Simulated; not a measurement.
MgI2 (CdI2 type, P-3m1), plane-wave PAW PBE+D3(BJ), all energies at zero smearing, with the estimated change up to a 700 eV cutoff added, with one set of potentials and settings (totals compare only within such a set). Cell of 3 atoms (1 Mg, 2 I): -16953.712 eV.

| element | reference phase | E (eV/atom) |
|---|---|---|
| Mg | P6_3/mmc, 2 atoms in the cell | -1924.0945 |
| I | Cmce, 4 atoms in the cell | -7513.2016 |

Formation energy per atom, worked out: (-16953.712 − 1×(-1924.0945) − 2×(-7513.2016))/3 = -1.072 eV/atom (-103 kJ per mol of atoms), at 0 K, without zero-point energy or fitted corrections.

Measured, for comparison: ΔH_f (eV/atom) -1.27 [room temperature; 298 K; as given in Amanda Wang, Ryan Kingsbury, Matthew McDermott et al., Scientific Reports (2021), doi:10.1038/s41598-021-94550-5] against -1.07. The calculation is for a static lattice.

The cell was relaxed with PBE+D3(BJ) under the symmetry of its start; phonons on a q-mesh show no instability. The references are the lowest solids computed at this level, not always the standard phases. Spin–orbit coupling is left out wherever it is not named.

Potentials: the later of the program's two PAW sets.
